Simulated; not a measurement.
In DFT-r²SCAN with PAW potentials, MgB2 in the hexagonal phase (P6/mmm; Mg on 1a, B on 2d) relaxes to a = 3.065 Å, c = 3.523 Å. Against the elements it lies at -0.18 eV/atom, with no fitted shifts.

Electronic character: metallic (no gap).

An equation-of-state fit gives a bulk modulus of 149 GPa. The relaxed-ion elastic constants in GPa are C11 = 453, C12 = 53.2, C13 = 29.6, C33 = 284, C44 = 75.1. The elastic constants imply a Debye temperature near 1070 K. The highest mode at Γ lies at 87.7 meV. Bader charges are Mg +1.67, B -0.84 e.

Measured, for comparison: ΔH_f (eV/atom) -0.32 [room temperature; 298 K; as given in Amanda Wang, Ryan Kingsbury, Matthew McDermott et al., Scientific Reports (2021), doi:10.1038/s41598-021-94550-5] against -0.18. The calculation is for a static lattice.

Symmetry was held in the r²SCAN relaxation; of distortions, only those at the zone centre were tested. As this level gives no gap, shear constants depend on the k-mesh and smearing (Fermi–Dirac, 0.1 eV here). On the denser mesh and wider smearing of the elastic run this cell carries a stress of 0.8 GPa. The references are the lowest solids computed at this level, not always the standard phases.

Potentials: the later of the program's two PAW sets.
